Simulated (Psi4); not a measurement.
# ClF (chlorine monofluoride) at revPBE/cc-pVTZ, part 2 of 2

Psi4 1.11.

## 3. The triplet: energy and forces at U-revPBE/cc-pVTZ

The input, clf.xyz:

```xyz
2
ClF
F      0.000000     0.000000     0.031290
Cl     0.000000     0.000000     1.650960
```

The input, run.py:

```python
import psi4

psi4.set_memory('2200 MB')
psi4.set_num_threads(1)
psi4.set_output_file('psi4.out', False)

with open('clf.xyz') as f:
    atoms = ''.join(f.readlines()[2:])
mol = psi4.geometry('0 3\n' + atoms + 'symmetry c1')

options = {'basis': 'cc-pVTZ', 'reference': 'uks', 'puream': True, 'e_convergence': 1e-09, 'd_convergence': 1e-08, 'scf_type': 'pk', 'dft_radial_points': 99, 'dft_spherical_points': 590, 'maxiter': 100}
psi4.set_options(options)

e, wfn = psi4.gradient('revpbe', return_wfn=True)
psi4.oeprop(wfn, 'QUADRUPOLE', 'LOWDIN_CHARGES', 'DIPOLE', title='REVPBE')
print('gradient / Eh bohr^-1')
print(e.np.round(6))
print(f'energy = {wfn.energy():.10f} Eh')
```

Run with:

```
$ python run.py
```

psi4.out:

```text
Psi4 1.11 release

gradient() will perform analytic gradient computation.

   => Loading Basis Set <=

    Name: CC-PVTZ
    Role: ORBITAL
    Keyword: BASIS

         ---------------------------------------------------------
                                   SCF
                              UKS Reference
                        1 Threads,   2098 MiB Core
         ---------------------------------------------------------

  ==> Geometry <==

    Molecular point group: c1
    Full point group: C_inf_v

    Geometry (in Angstrom), charge = 0, multiplicity = 3:

       Center              X                  Y                   Z               Mass
    ------------   -----------------  -----------------  -----------------  -----------------
         F            0.000000000000     0.000000000000    -1.049488263521    18.998403162730
         CL           0.000000000000     0.000000000000     0.570181736479    34.968852682000

  Running in c1 symmetry.

  Rotational constants: A = ************  B =      0.52201  C =      0.52201 [cm^-1]
  Rotational constants: A = ************  B =  15649.33817  C =  15649.33817 [MHz]
  Nuclear repulsion =   49.988030421326577

  Charge       = 0
  Multiplicity = 3
  Electrons    = 26
  Nalpha       = 14
  Nbeta        = 12

  ==> Algorithm <==

  SCF Algorithm Type is PK.
  DIIS enabled.
  MOM disabled.
  Fractional occupation disabled.
  Guess Type is SAD.
  Energy threshold   = 1.00e-09
  Density threshold  = 1.00e-08
  Integral threshold = 1.00e-12

  ==> Primary Basis <==

  Basis Set: CC-PVTZ
    Blend: CC-PVTZ
    Number of shells: 22
    Number of basis functions: 64
    Number of Cartesian functions: 74
    Spherical Harmonics?: true
    Max angular momentum: 3

  ==> DFT Potential <==

   => LibXC <=

    Version 7.1.2

   => Composite Functional: REVPBE <=

    revPBE GGA Exchange-Correlation Functional

    Deriv               =              1
    GGA                 =           TRUE
    Meta                =          FALSE

    Exchange Hybrid     =          FALSE
    MP2 Hybrid          =          FALSE

   => Exchange Functionals <=

    1.0000   XC_GGA_X_PBE_R

   => Correlation Functionals <=

    1.0000     XC_GGA_C_PBE

   => LibXC Density Thresholds  <==

    XC_GGA_C_PBE:  1.00E-12
    XC_GGA_X_PBE_R:  1.00E-15

   => Molecular Quadrature <=

    Radial Scheme          =       TREUTLER
    Pruning Scheme         =           NONE
    Nuclear Scheme         =       TREUTLER

    Blocking Scheme        =         OCTREE
    BS radius alpha        =              1
    Pruning alpha          =              1
    Radial Points          =             99
    Spherical Points       =            590
    Total Points           =         109293
    Total Blocks           =            885
    Max Points             =            256
    Max Functions          =             64
    Weights Tolerance      =       1.00E-15

  ==> Integral Setup <==

  Using in-core PK algorithm.
   Calculation information:
      Number of atoms:                   2
      Number of AO shells:              22
      Number of primitives:             86
      Number of atomic orbitals:        74
      Number of basis functions:        64

      Integral cutoff                 1.00e-12
      Number of threads:                 1

  Performing in-core PK
  Using 4328480 doubles for integral storage.
  We computed 32131 shell quartets total.
  Whereas there are 32131 unique shell quartets.

  ==> DiskJK: Disk-Based J/K Matrices <==

    J tasked:                  Yes
    K tasked:                   No
    wK tasked:                  No
    Memory [MiB]:             1384
    Schwarz Cutoff:          1E-12

  Cached 100.0% of DFT collocation blocks in 0.184 [GiB].

  Minimum eigenvalue in the overlap matrix is 1.1405023517E-02.
  Reciprocal condition number of the overlap matrix is 3.4076019350E-03.
    Using symmetric orthogonalization.

  ==> Pre-Iterations <==

  SCF Guess: Superposition of Atomic Densities via on-the-fly atomic UHF (no occupation information).

   -------------------------
    Irrep   Nso     Nmo
   -------------------------
     A         64      64
   -------------------------
    Total      64      64
   -------------------------

  ==> Iterations <==

                        Total Energy        Delta E     RMS |[F,P]|

   @UKS iter SAD:  -559.81018102281064   -5.59810e+02   0.00000e+00
   @UKS iter   1:  -559.74970836797854    6.04727e-02   5.64912e-03 DIIS/ADIIS
   @UKS iter   2:  -559.42715733575437    3.22551e-01   1.53865e-02 DIIS/ADIIS
   @UKS iter   3:  -559.77969530858445   -3.52538e-01   2.09955e-03 DIIS/ADIIS
   @UKS iter   4:  -559.78782530626347   -8.13000e-03   5.55157e-04 DIIS/ADIIS
   @UKS iter   5:  -559.78840371140768   -5.78405e-04   7.50078e-05 DIIS
   @UKS iter   6:  -559.78841249136383   -8.77996e-06   2.07934e-05 DIIS
   @UKS iter   7:  -559.78841335275376   -8.61390e-07   3.61696e-06 DIIS
   @UKS iter   8:  -559.78841337312724   -2.03735e-08   1.66851e-06 DIIS
   @UKS iter   9:  -559.78841337817562   -5.04838e-09   1.22253e-07 DIIS
   @UKS iter  10:  -559.78841337820529   -2.96723e-11   1.61425e-08 DIIS
   @UKS iter  11:  -559.78841337820552   -2.27374e-13   6.81377e-09 DIIS
  Energy and wave function converged.

  ==> Post-Iterations <==

   Electrons on quadrature grid:
      Nalpha   =   14.0000001032 ; deviation = 1.032e-07
      Nbeta    =   12.0000000943 ; deviation = 9.426e-08
      Ntotal   =   26.0000001975 ; deviation = 1.975e-07

   @Spin Contamination Metric:   3.144088298E-03
   @S^2 Expected:                2.000000000E+00
   @S^2 Observed:                2.003144088E+00
   @S   Expected:                1.000000000E+00
   @S   Observed:                1.000000000E+00

    Orbital Energies [Eh]
    ---------------------

    Alpha Occupied:

       1A   -100.797558     2A    -24.301651     3A     -9.263690
       4A     -7.085187     5A     -7.082658     6A     -7.067532
       7A     -1.147594     8A     -0.785744     9A     -0.498989
      10A     -0.453134    11A     -0.422009    12A     -0.327468
      13A     -0.288296    14A     -0.163915

    Alpha Virtual:

      15A      0.276063    16A      0.277624    17A      0.295524
      18A      0.336850    19A      0.343523    20A      0.350070
      21A      0.358592    22A      0.387917    23A      0.517742
      24A      0.731869    25A      0.748024    26A      0.763224
      27A      1.378137    28A      1.635081    29A      1.658992
      30A      1.689947    31A      1.690048    32A      1.763310
      33A      1.769415    34A      1.786090    35A      1.794031
      36A      1.796878    37A      1.921525    38A      1.921626
      39A      2.042659    40A      2.044070    41A      2.056907
      42A      2.068957    43A      2.078363    44A      2.333240
      45A      2.589248    46A      2.614737    47A      2.939223
      48A      4.064774    49A      4.394233    50A      4.420126
      51A      5.158071    52A      6.679720    53A      6.680454
      54A      6.684279    55A      6.684386    56A      6.763541
      57A      6.783725    58A      6.858681    59A      8.051424
      60A      8.051668    61A      8.267192    62A      8.292138
      63A      8.584279    64A     10.187934

    Beta Occupied:

       1A   -100.789929     2A    -24.282034     3A     -9.256324
       4A     -7.070881     5A     -7.070446     6A     -7.062646
       7A     -1.105413     8A     -0.733263     9A     -0.450189
      10A     -0.402617    11A     -0.398946    12A     -0.266445

    Beta Virtual:

      13A     -0.257048    14A     -0.098037    15A      0.303565
      16A      0.308061    17A      0.310289    18A      0.376571
      19A      0.387385    20A      0.392746    21A      0.413690
      22A      0.417176    23A      0.553961    24A      0.770026
      25A      0.773067    26A      0.774053    27A      1.402667
      28A      1.680005    29A      1.680444    30A      1.718843
      31A      1.721306    32A      1.823271    33A      1.831176
      34A      1.831566    35A      1.836365    36A      1.836374
      37A      1.975358    38A      1.976559    39A      2.094953
      40A      2.095742    41A      2.097992    42A      2.101713
      43A      2.105584    44A      2.367221    45A      2.642608
      46A      2.644450    47A      2.982475    48A      4.098172
      49A      4.438559    50A      4.446804    51A      5.206114
      52A      6.713751    53A      6.713831    54A      6.716120
      55A      6.716831    56A      6.816275    57A      6.816483
      58A      6.906417    59A      8.095668    60A      8.097452
      61A      8.336657    62A      8.343411    63A      8.654191
      64A     10.221807

    Final Occupation by Irrep:
              A
    DOCC [    12 ]
    SOCC [     2 ]
    NA   [    14 ]
    NB   [    12 ]

  @UKS Final Energy:  -559.78841337820552

   => Energetics <=

    Nuclear Repulsion Energy =             49.9880304213265774
    One-Electron Energy =                -873.4922175768264196
    Two-Electron Energy =                 302.2667943610605334
    DFT Exchange-Correlation Energy =     -38.5510205837661672
    Empirical Dispersion Energy =           0.0000000000000000
    VV10 Nonlocal Energy =                  0.0000000000000000
    Total Energy =                       -559.7884133782055187

  UHF NO Occupations:
  HONO-2 :   12  A 1.9993895
  HONO-1 :   13  A 1.0000000
  HONO-0 :   14  A 1.0000000
  LUNO+0 :   15  A 0.0006105
  LUNO+1 :   16  A 0.0004524
  LUNO+2 :   17  A 0.0002509
  LUNO+3 :   18  A 0.0001613

Computation Completed

Properties will be evaluated at   0.000000,   0.000000,   0.000000 [a0]

Properties computed using the SCF density matrix

 Multipole Moments:

 ------------------------------------------------------------------------------------
     Multipole            Electronic (a.u.)      Nuclear  (a.u.)        Total (a.u.)
 ------------------------------------------------------------------------------------

 L = 1.  Multiply by 2.5417464519 to convert [e a0] to [Debye]
 Dipole X            :         -0.0000000            0.0000000           -0.0000000
 Dipole Y            :          0.0000000            0.0000000            0.0000000
 Dipole Z            :         -0.2389044            0.4680760            0.2291716
 Magnitude           :                                                    0.2291716

 ------------------------------------------------------------------------------------

	total time  =         11 seconds =       0.18 minutes

         ------------------------------------------------------------
                                   SCF GRAD
         ------------------------------------------------------------

  ==> Geometry <==

    Molecular point group: c1
    Full point group: C_inf_v

    Geometry (in Angstrom), charge = 0, multiplicity = 3:

       Center              X                  Y                   Z               Mass
    ------------   -----------------  -----------------  -----------------  -----------------
         F            0.000000000000     0.000000000000    -1.049488263521    18.998403162730
         CL           0.000000000000     0.000000000000     0.570181736479    34.968852682000

  Nuclear repulsion =   49.988030421326577

  ==> Basis Set <==

  Basis Set: CC-PVTZ
    Blend: CC-PVTZ
    Number of shells: 22
    Number of basis functions: 64
    Number of Cartesian functions: 74
    Spherical Harmonics?: true
    Max angular momentum: 3

  ==> DirectJKGrad: Integral-Direct SCF Gradients <==

    Gradient:                    1
    J tasked:                  Yes
    K tasked:                   No
    wK tasked:                  No
    Integrals threads:           1
    Schwarz Cutoff:          1E-12

  ==> DFT Potential <==

   => LibXC <=

    Version 7.1.2

   => Composite Functional: REVPBE <=

    revPBE GGA Exchange-Correlation Functional

    Deriv               =              1
    GGA                 =           TRUE
    Meta                =          FALSE

    Exchange Hybrid     =          FALSE
    MP2 Hybrid          =          FALSE

   => Exchange Functionals <=

    1.0000   XC_GGA_X_PBE_R

   => Correlation Functionals <=

    1.0000     XC_GGA_C_PBE

   => LibXC Density Thresholds  <==

    XC_GGA_C_PBE:  1.00E-12
    XC_GGA_X_PBE_R:  1.00E-15

   => Molecular Quadrature <=

    Radial Scheme          =       TREUTLER
    Pruning Scheme         =           NONE
    Nuclear Scheme         =       TREUTLER

    Blocking Scheme        =         OCTREE
    BS radius alpha        =              1
    Pruning alpha          =              1
    Radial Points          =             99
    Spherical Points       =            590
    Total Points           =         109293
    Total Blocks           =            885
    Max Points             =            256
    Max Functions          =             64
    Weights Tolerance      =       1.00E-15

  -Total Gradient:
     Atom            X                  Y                   Z
    ------   -----------------  -----------------  -----------------
       1       -0.000000000000    -0.000000000000     0.169564717873
       2       -0.000000000001     0.000000000000    -0.169558928169

	total time  =         10 seconds =       0.17 minutes

Properties will be evaluated at   0.000000,   0.000000,   0.000000 [a0]

Properties computed using the REVPBE density matrix

 Multipole Moments:

 ------------------------------------------------------------------------------------
     Multipole            Electronic (a.u.)      Nuclear  (a.u.)        Total (a.u.)
 ------------------------------------------------------------------------------------

 L = 1.  Multiply by 2.5417464519 to convert [e a0] to [Debye]
 Dipole X            :         -0.0000000            0.0000000           -0.0000000
 Dipole Y            :          0.0000000            0.0000000            0.0000000
 Dipole Z            :         -0.2389044            0.4680760            0.2291716
 Magnitude           :                                                    0.2291716

 L = 2.  Multiply by 1.3450342976 to convert [e a0^2] to [Debye ang]
 Quadrupole XX       :        -13.0290495            0.0000000          -13.0290495
 Quadrupole XY       :          0.0586680            0.0000000            0.0586680
 Quadrupole XZ       :          0.0000000            0.0000000            0.0000000
 Quadrupole YY       :        -11.8278199            0.0000000          -11.8278199
 Quadrupole YZ       :          0.0000000            0.0000000            0.0000000
 Quadrupole ZZ       :        -68.4379655           55.1360023          -13.3019631
 Traceless XX        :         18.0692288          -18.3786674           -0.3094387
 Traceless YY        :         19.2704584          -18.3786674            0.8917910
 Traceless ZZ        :        -37.3396872           36.7573349           -0.5823523

 ------------------------------------------------------------------------------------
  Lowdin Charges: (a.u.)
   Center  Symbol    Alpha    Beta     Spin     Total
       1     F     4.85091  4.25623  0.59468 -0.10714
       2    CL     9.14909  7.74377  1.40532  0.10714

  Total alpha = 14.00000, Total beta = 12.00000, Total charge = -0.00000
```

Standard output:

```text
gradient / Eh bohr^-1
[[-0.       -0.        0.169565]
 [-0.        0.       -0.169559]]
energy = -559.7884133782 Eh
```

Wall time 24 s (1 thread of Intel Xeon at 2.50GHz (Skylake/Cascade Lake), shared host); peak memory 0.63 GiB.

## 4. Results

What follows sums up all 2 parts.

At revPBE/cc-pVTZ:

```
                                        quantity          value
                           singlet: total energy  -559.90163 Eh
                          singlet: dipole moment         0.75 D
                            singlet: HOMO energy       -7.60 eV
                            singlet: LUMO energy       -4.01 eV
                          singlet: HOMO–LUMO gap        3.59 eV
                           triplet: total energy  -559.78841 Eh
                          triplet: dipole moment         0.58 D
     triplet: HOMO energy (highest over α and β)       -4.46 eV
                                   triplet: ⟨S²⟩          2.003
               triplet: largest force on an atom     8.719 eV/Å
vertical energy of the triplet above the singlet       3.081 eV
```

What this shows: At this shape the triplet lies 3.08 eV (71 kcal/mol) above the singlet. At revPBE/cc-pVTZ: The measured dipole moment is 0.88 D (NIST CCCBDB); the computed value is 0.13 D (15 %) too low.
